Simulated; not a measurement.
System: NaCl, charge 0, singlet. NaCl (SMILES [Na][Cl]).
B3LYP-D3(BJ)/def2-TZVP minimum from the program:
```
Na
Cl 1 2.3632
```
Charge 0, spin multiplicity 1.

Total energies in hartree. Radicals and triplets start from unrestricted determinants; spin-orbit coupling is neglected. Correlated methods leave the cores frozen. No relativity. For partners of very few electrons the exact lower level stands in for a higher one.

```tsv
species	HF/def2-TZVPP	CCSD(T)/def2-TZVPP	HF/def2-QZVPP	CCSD(T)/def2-QZVPP	CCSDT(Q)/def2-QZVPP
1: NaCl (SMILES [Na][Cl])	-621.43965	-621.66502	-621.45973	-621.70896	-621.70987
2: Na (doublet)	-161.85185	-161.85185	-161.85879	-161.85879	-161.85879
3: Cl (doublet)	-459.47685	-459.66464	-459.48954	-459.69535	-459.69632
```

Work out the enthalpy of formation at 298 K (by atomisation, with harmonic B3LYP-D3(BJ) thermal terms and the atoms' measured values of the G2/97 table; no spin-orbit terms) in kcal/mol: take Hartree-Fock from def2-QZVPP, extrapolate the CCSD(T) correlation energy as X^-3 (X = 3, 4), and add CCSDT(Q) - CCSD(T) in def2-QZVPP. The further terms named in the bracket sum to +0.08677 hartree. 1 hartree = 627.51 kcal/mol.


Species 1: correlation (64·(-0.24923) - 27·(-0.22537))/37 = -0.26664; step -0.00091; E1 = -621.45973 + (-0.26664) + (-0.00091) = -621.72728
Species 2: correlation (64·(0.00000) - 27·(0.00000))/37 = 0.00000; step +0.00000; E2 = -161.85879 + (0.00000) + (+0.00000) = -161.85879
Species 3: correlation (64·(-0.20581) - 27·(-0.18779))/37 = -0.21896; step -0.00097; E3 = -459.48954 + (-0.21896) + (-0.00097) = -459.70947
+1·E1 -1·E2 -1·E3 +0.08677 = -0.07225 hartree = -45.3 kcal/mol. Measured: -43.6 kcal/mol, -182.4 kJ/mol (G2/97 table in ASE (Curtiss et al.)); atomic spin-orbit terms, which the calculations lack, would raise the computed values. The composite differs from it by -1.7 kcal/mol; core, relativistic and spin-orbit terms are not in it.
